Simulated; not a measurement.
# BH₂− (triplet): one geometry, many settings

What do other methods and options give for BH₂− (triplet) at this geometry, and how long do they take?

Method: the settings change from run to run; program: unnamed code, Gaussian basis.

16 further runs of the same task are left out: 6 that didn't finish, 10 set aside as unsound or not needed.

## (1) The geometry

The geometry is a PBE0/def2-TZVPD stationary point (not a proven minimum) of the parent state, kept for this charge and spin.

3 atoms, charge -1, spin multiplicity 3.

Atoms are counted from 1 here; the program's logs count them from 0.

Bond lengths: B1–H2 1.247 Å, B1–H3 1.247 Å. Angles: H2–B1–H3 102.0°.

As a file:

```
B     0.0000   -0.1234    0.0000
H     0.0000    0.6616   -0.9691
H     0.0000    0.6616    0.9691
```

## (2) CCSD on UHF/6-31++G**

in.yaml

```yaml
crystal:
  periodic: [false, false, false]
  atoms:
    - {symbol: B, position_ang: [0.000000, -0.123368, 0.000000]}
    - {symbol: H, position_ang: [0.000000, 0.661614, -0.969076]}
    - {symbol: H, position_ang: [0.000000, 0.661614, 0.969076]}
basis:
  gaussian: {orbitals: "6-31++G**"}
total_charge: -1
magnetization: {spin_polarized: true, initial_magnetization: 2}
correlation: {method: ccsd, electrons: outside_noble_gas, diis_vectors: 1}
scf: {lower_state_search: off}
output: {forces: true}
```

The run is started by

```console
$ dft run in.yaml --threads 1 --pin off --events-out ev --progress --plain --max-ram 2393MiB
```

The log of the run:

```text
Functional definition: HF
  name "HF"
  cite "Fock, Z. Phys. 61, 126 (1930) doi:10.1007/BF01340294"
  parent pbe
  exchange = exact_x
  correlation = 0
these checks for a lower state are left out or cut short: starts, cluster_reference, orbital_swaps, neighbouring_geometries, increment
279 factors; integrals over basis functions are off by at most 1.0e-3 eV
mean field evaluation 1: about -698.4621 eV, gradient 9.7e0 eV
mean field evaluation 2: about -698.4615 eV, gradient 9.7e0 eV
mean field evaluation 4: about -699.9827 eV, gradient 1.8e0 eV
mean field evaluation 8: about -700.0649 eV, gradient 3.5e-3 eV
mean field -700.06494594 eV, -25.7269122421 hartree, gradient 1.4e-6 eV, S^2 2.007969; 0 other end points of the search recorded, 0 dependent functions left out
1 core orbitals not correlated: weight in the atoms' cores, before any rotation towards them, 1.000 or more for the frozen orbitals, at most 0.000 for the correlated occupied ones
reference -700.06494594 eV, -25.7269122421 hartree; 4, 2 occupied and 26, 28 virtual orbitals, 279 factors
second order -2.19053928 eV of doubles, -0.00000000 eV of singles
cycle   1  -2.53164320 eV  change   -3.4e-1 eV  update   4.6e-2
cycle   2  -2.65918894 eV  change   -1.3e-1 eV  update   1.9e-2
cycle   3  -2.67257091 eV  change   -1.3e-2 eV  update   6.6e-3
cycle   4  -2.67325985 eV  change   -6.9e-4 eV  update   2.9e-3
cycle   5  -2.67178749 eV  change    1.5e-3 eV  update   1.0e-3
cycle   6  -2.67101110 eV  change    7.8e-4 eV  update   4.3e-4
cycle   7  -2.67073840 eV  change    2.7e-4 eV  update   1.9e-4
cycle   8  -2.67062874 eV  change    1.1e-4 eV  update   1.0e-4
cycle   9  -2.67059189 eV  change    3.7e-5 eV  update   5.1e-5
cycle  10  -2.67058079 eV  change    1.1e-5 eV  update   2.6e-5
cycle  11  -2.67057759 eV  change    3.2e-6 eV  update   1.2e-5
cycle  12  -2.67057704 eV  change    5.5e-7 eV  update   6.0e-6
cycle  13  -2.67057666 eV  change    3.8e-7 eV  update   3.0e-6
cycle  14  -2.67057648 eV  change    1.8e-7 eV  update   1.6e-6
cycle  15  -2.67057632 eV  change    1.6e-7 eV  update   8.7e-7
the calculation of the forces begins
mean field evaluation 16: about -700.0649 eV, gradient 1.4e-6 eV
Total energy: -702.73552226 eV, -25.8250541118 hartree
Atom 0 at     0.000000    -0.123368     0.000000 Å, force    -0.000000     2.312232    -0.000000 eV/Å
Atom 1 at     0.000000     0.661614    -0.969076 Å, force    -0.000000    -1.156116    -0.222045 eV/Å
Atom 2 at     0.000000     0.661614     0.969076 Å, force    -0.000000    -1.156116     0.222045 eV/Å
Dipole moment:    -0.000000     0.190709     0.000000 e Å
Checks for a lower state left out: starts, cluster_reference, orbital_swaps, neighbouring_geometries, increment
```

It took 0.57 s on 1 thread of Arm Neoverse V2, shared host.

From the report: ⟨S²⟩ of the determinant 2.008 (pure triplet: 2.00); correlation -2.6706 eV; T1 0.015; largest double amplitude 0.04.

## (3) BCCD(T) on ROHF/STO-3G

in.yaml

```yaml
crystal:
  periodic: [false, false, false]
  atoms:
    - {symbol: B, position_ang: [0.000000, -0.123368, 0.000000]}
    - {symbol: H, position_ang: [0.000000, 0.661614, -0.969076]}
    - {symbol: H, position_ang: [0.000000, 0.661614, 0.969076]}
basis:
  gaussian: {orbitals: STO-3G}
total_charge: -1
magnetization: {spin_polarized: false, initial_magnetization: 2}
hamiltonian: {pseudopotentials: {relativity: scalar}}
correlation: {method: bccd_t, electrons: valence}
output: {forces: true}
```

Launched as before.

The log of the run:

```text
Functional definition: HF
  name "HF"
  cite "Fock, Z. Phys. 61, 126 (1930) doi:10.1007/BF01340294"
  parent pbe
  exchange = exact_x
  correlation = 0
85 factors; integrals over basis functions are off by at most 1.3e-5 eV
mean field evaluation 1: about -684.2505 eV, gradient 9.3e0 eV
mean field evaluation 2: about -684.2698 eV, gradient 9.3e0 eV
mean field evaluation 4: about -685.4642 eV, gradient 3.0e-1 eV
mean field evaluation 8: about -685.4646 eV, gradient 1.5e-6 eV
mean field -685.46459896 eV, -25.1903593872 hartree, gradient 9.1e-6 eV, S^2 2.000000; 0 other end points of the search recorded, 0 dependent functions left out
mean field evaluation 16: about -684.2643 eV, gradient 8.3e0 eV
1 core orbitals not correlated: weight in the atoms' cores, before any rotation towards them, 1.000 or more for the frozen orbitals, at most 0.000 for the correlated occupied ones
reference -685.46459896 eV, -25.1903593872 hartree; 4, 2 occupied and 2, 4 virtual orbitals, 85 factors
second order -0.60801856 eV of doubles, -0.02615085 eV of singles
cycle   1  -0.87496439 eV  change   -2.4e-1 eV  update   4.1e-2
cycle   2  -1.01121554 eV  change   -1.4e-1 eV  update   1.9e-2
cycle   3  -1.01035807 eV  change    8.6e-4 eV  update   4.6e-3
cycle   4  -1.01480212 eV  change   -4.4e-3 eV  update   1.4e-3
cycle   5  -1.01402745 eV  change    7.7e-4 eV  update   4.2e-4
cycle   6  -1.01468591 eV  change   -6.6e-4 eV  update   1.2e-4
cycle   7  -1.01470252 eV  change   -1.7e-5 eV  update   4.3e-5
cycle   8  -1.01468417 eV  change    1.8e-5 eV  update   8.3e-6
cycle   9  -1.01468526 eV  change   -1.1e-6 eV  update   1.4e-6
perturbative correction -0.00327461 eV, -0.0001203396 hartree
the calculation of the forces begins
Total energy: -686.48255883 eV, -25.2277687223 hartree
Relativity: scalar
Atom 0 at     0.000000    -0.123368     0.000000 Å, force    -0.000000     2.780015     0.000000 eV/Å
Atom 1 at     0.000000     0.661614    -0.969076 Å, force    -0.000000    -1.390007     0.055699 eV/Å
Atom 2 at     0.000000     0.661614     0.969076 Å, force     0.000000    -1.390007    -0.055699 eV/Å
Dipole moment:     0.000000    -0.097266    -0.000000 e Å
```

It took 0.18 s on 1 thread of Arm Neoverse V2, shared host.

From the report: correlation -1.0180 eV; largest double amplitude 0.07.

## (4) HF/6-31++G**

in.yaml

```yaml
crystal:
  periodic: [false, false, false]
  atoms:
    - {symbol: B, position_ang: [0.000000, -0.123368, 0.000000]}
    - {symbol: H, position_ang: [0.000000, 0.661614, -0.969076]}
    - {symbol: H, position_ang: [0.000000, 0.661614, 0.969076]}
basis:
  gaussian: {orbitals: "6-31++G**"}
total_charge: -1
magnetization: {spin_polarized: true, initial_magnetization: 2}
hamiltonian: {xc: hf, pseudopotentials: {relativity: none}}
output: {orbitals: {seedname: orbitals}}
```

Same command.

The log of the run:

```text
Functional definition: HF
  name "HF"
  cite "Fock, Z. Phys. 61, 126 (1930) doi:10.1007/BF01340294"
  parent pbe
  exchange = exact_x
  correlation = 0
349 factors; their error is unknown
mean field evaluation 1: about -698.4490 eV, gradient 9.8e0 eV
mean field evaluation 2: about -699.7589 eV, gradient 4.3e0 eV
mean field evaluation 4: about -700.0437 eV, gradient 6.3e-1 eV
mean field evaluation 8: about -700.0643 eV, gradient 1.6e-1 eV
mean field evaluation 16: about -685.3101 eV, gradient 9.9e0 eV
mean field -700.06491055 eV, -25.7269109418 hartree, gradient 2.0e-5 eV, S^2 2.007968; 0 other end points of the search recorded, 0 dependent functions left out
reference -700.06491055 eV, -25.7269109418 hartree; 5, 3 occupied and 26, 28 virtual orbitals, 349 factors
Total energy: -700.06491055 eV, -25.7269109418 hartree
```

Run time: 0.09 s. Hardware: 1 thread of Arm Neoverse V2, shared host.

From the report: ⟨S²⟩ of the determinant 2.008 (pure triplet: 2.00).

## (5) CCSDT(Q)/6-31++G**

in.yaml

```yaml
crystal:
  periodic: [false, false, false]
  atoms:
    - {symbol: B, position_ang: [0.000000, -0.123368, 0.000000]}
    - {symbol: H, position_ang: [0.000000, 0.661614, -0.969076]}
    - {symbol: H, position_ang: [0.000000, 0.661614, 0.969076]}
basis:
  gaussian: {orbitals: "6-31++G**", fitting: {mean_field: def2-universal-jkfit}}
total_charge: -1
magnetization: {spin_polarized: true, initial_magnetization: 2}
hamiltonian: {xc: {name: PBE0}}
correlation: {method: ccsdt_q, electrons: all}
```

Same command.

The log of the run:

```text
Functional definition: PBE0
  name "PBE0"
  cite "Adamo & Barone, J. Chem. Phys. 110, 6158 (1999) doi:10.1063/1.478522"
  cite "Perdew, Burke & Ernzerhof, Phys. Rev. Lett. 77, 3865 (1996) doi:10.1103/PhysRevLett.77.3865"
  parent pbe
  parameter a = 0.25
  parameter kappa = 0.804
  parameter beta = 0.06672455060314922
  exchange = (1 - a)*pbe_x(kappa = kappa, mu = beta*pi^2/3) + a*exact_x
  correlation = pbe_c(beta = beta)
111 factors; integrals over basis functions are off by at most 2.9e-1 eV
mean field evaluation 1: about -704.3274 eV, gradient 4.2e0 eV
mean field evaluation 2: about -704.3274 eV, gradient 4.2e0 eV
mean field evaluation 4: about -704.5219 eV, gradient 4.5e-1 eV
mean field evaluation 8: about -704.5244 eV, gradient 9.6e-3 eV
mean field evaluation 16: about -704.5244 eV, gradient 1.5e-6 eV
mean field -704.52435705 eV, -25.8907925779 hartree, gradient 1.5e-6 eV, S^2 2.003642; 0 other end points of the search recorded, 0 dependent functions left out
reference -699.95819122 eV, -25.7229890787 hartree; 5, 3 occupied and 26, 28 virtual orbitals, 111 factors
second order -2.40509554 eV of doubles, -0.08209808 eV of singles
cycle   1  -2.78580959 eV  change   -3.0e-1 eV  update   4.7e-2
cycle   2  -2.94834097 eV  change   -1.6e-1 eV  update   2.0e-2
cycle   3  -2.98124839 eV  change   -3.3e-2 eV  update   8.0e-3
cycle   4  -2.98514459 eV  change   -3.9e-3 eV  update   3.7e-3
cycle   5  -2.98486750 eV  change    2.8e-4 eV  update   1.4e-3
cycle   6  -2.98506711 eV  change   -2.0e-4 eV  update   6.7e-4
cycle   7  -2.98524241 eV  change   -1.8e-4 eV  update   2.7e-4
cycle   8  -2.98526834 eV  change   -2.6e-5 eV  update   1.3e-4
cycle   9  -2.98525498 eV  change    1.3e-5 eV  update   5.5e-5
cycle  10  -2.98521410 eV  change    4.1e-5 eV  update   2.3e-5
cycle  11  -2.98521959 eV  change   -5.5e-6 eV  update   9.6e-6
cycle  12  -2.98522402 eV  change   -4.4e-6 eV  update   4.6e-6
cycle  13  -2.98522769 eV  change   -3.7e-6 eV  update   1.8e-6
cycle  14  -2.98522734 eV  change    3.5e-7 eV  update   8.5e-7
perturbative correction -0.00193898 eV, -0.0000712562 hartree
Total energy: -702.94535755 eV, -25.8327654163 hartree
```

It took 4.4 s on 1 thread of Arm Neoverse V2, shared host.

From the report: ⟨S²⟩ of the determinant 2.004 (pure triplet: 2.00); correlation -2.9872 eV; T1 0.009; largest double amplitude 0.05. The orbitals are Kohn-Sham ones, so correlation energy and T1 don't compare with those on Hartree-Fock orbitals.

## (6) All runs side by side

Where basis and cores are those of an earlier FCI/6-31++G** run (-702.8153 eV), and the state is the same kind, the miss against it is given.

```tsv
level	correlated	functions	energy (eV)	from FCI (meV)	time
CCSD on UHF/6-31++G**	outside noble gas	31	-702.7355	79.8	0.57 s
BCCD(T) on ROHF/STO-3G (relativity set)	valence	7	-686.4826		0.18 s
HF/6-31++G**		31	-700.0649		0.09 s
CCSDT(Q)/6-31++G** (on PBE0 orbitals)	all	31	-702.9454		4.4 s
```

## (7) Summary of results

| quantity | value |
| --- | --- |
| runs | 4 |
| quickest | HF/6-31++G**, 0.09 s |
| slowest | CCSDT(Q)/6-31++G** (on PBE0 orbitals), 4.4 s |

**Reading.** Total energies in different bases, with other cores or another treatment of relativity can't be set against each other. CCSDT(Q)/6-31++G** (on PBE0 orbitals) took 49 times as long as HF/6-31++G**; the jobs differ in more than the method.
